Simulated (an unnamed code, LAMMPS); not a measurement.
# Bulk modulus of fcc Rh: levels of theory against measurement

Reference value: 271 GPa (measured, corrected for temperature and zero-point phonon effects, sources range from 271 to 289; as tabulated in Levämäki et al. (2014), arXiv:1402.3671).

```json
[
 {"level (code)": "Lennard-Jones uff-vdw (LAMMPS)", "value (GPa)": "1.5", "cell (Å³/atom)": "16.30", "error (%)": "-99"},
 {"level (code)": "LDA (unnamed code)", "value (GPa)": "318", "cell (Å³/atom)": "13.22", "error (%)": "+17.3"},
 {"level (code)": "PBE (unnamed code)", "value (GPa)": "257", "cell (Å³/atom)": "14.04", "error (%)": "-5.2"},
 {"level (code)": "rVV10 (unnamed code)", "value (GPa)": "242", "cell (Å³/atom)": "14.45", "error (%)": "-10.7"},
 {"level (code)": "r²SCAN-D4 (unnamed code)", "value (GPa)": "291", "cell (Å³/atom)": "13.59", "error (%)": "+7.4"},
 {"level (code)": "r²SCAN+rVV10 (unnamed code)", "value (GPa)": "293", "cell (Å³/atom)": "13.58", "error (%)": "+8.1"},
 {"level (code)": "PBE0 (unnamed code)", "value (GPa)": "294", "cell (Å³/atom)": "13.51", "error (%)": "+8.5"}
]
```

Leaving aside Lennard-Jones uff-vdw, which can be fitted to such values or carry a doubt: With a margin of 6.5 % (twice that across the reference) picked here for doubts on the reference and the settings, LDA is further off than r²SCAN-D4, r²SCAN+rVV10 and PBE0, and no other two levels can be ranked. Within 15 %: PBE, rVV10, r²SCAN-D4, r²SCAN+rVV10, PBE0. The least costly first-principles kind among them: DFT without exact exchange (PBE, rVV10, r²SCAN-D4, r²SCAN+rVV10).

Lennard-Jones uff-vdw: this is a force field's van der Waals term alone, without bonds or charges. Each level is taken at its own relaxed cell. Cutoffs and k meshes differ between the levels. The unnamed code's density-functional and Hartree–Fock values are scalar-relativistic unless marked +SOC, with PAW data made under PBE.

Differences are worked out from the printed values.

The unnamed code is a first-principles code.
